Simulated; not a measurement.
bcc Na, treated with LDA (plane waves, PAW).

Settings: plane-wave cutoff 520 eV, 22×22×22 k mesh, Fermi–Dirac smearing of the program's default width, scalar-relativistic PAW data made under PBE.

Computed at the level's own relaxed cell.

```
Na
1.0
   -2.02709     2.02709     2.02709
    2.02709    -2.02709     2.02709
    2.02709     2.02709    -2.02709
Na
1
Direct
  0.00000   0.00000   0.00000
```

Give the elastic tensor (Voigt notation, GPa, ions relaxed, in the Cartesian axes of the cell as printed).


```
   10.4     8.5     8.5     0.0     0.0     0.0
    8.5    10.4     8.5     0.0     0.0     0.0
    8.5     8.5    10.4     0.0     0.0     0.0
    0.0     0.0     0.0     7.2     0.0     0.0
    0.0     0.0     0.0     0.0     7.2     0.0
    0.0     0.0     0.0     0.0     0.0     7.2
```

Measured, for comparison: elastic constant C11 8.2 GPa, elastic constant C12 6.7 GPa, elastic constant C44 5.5 GPa (temperature not stated, no zero-point or thermal correction; as tabulated in arXiv:1601.06701). Computed less measured: elastic constant C11 +27 %, elastic constant C12 +27 %, elastic constant C44 +31 %.

Static lattice: no zero-point or thermal effects.

The program is a code for electronic structure.
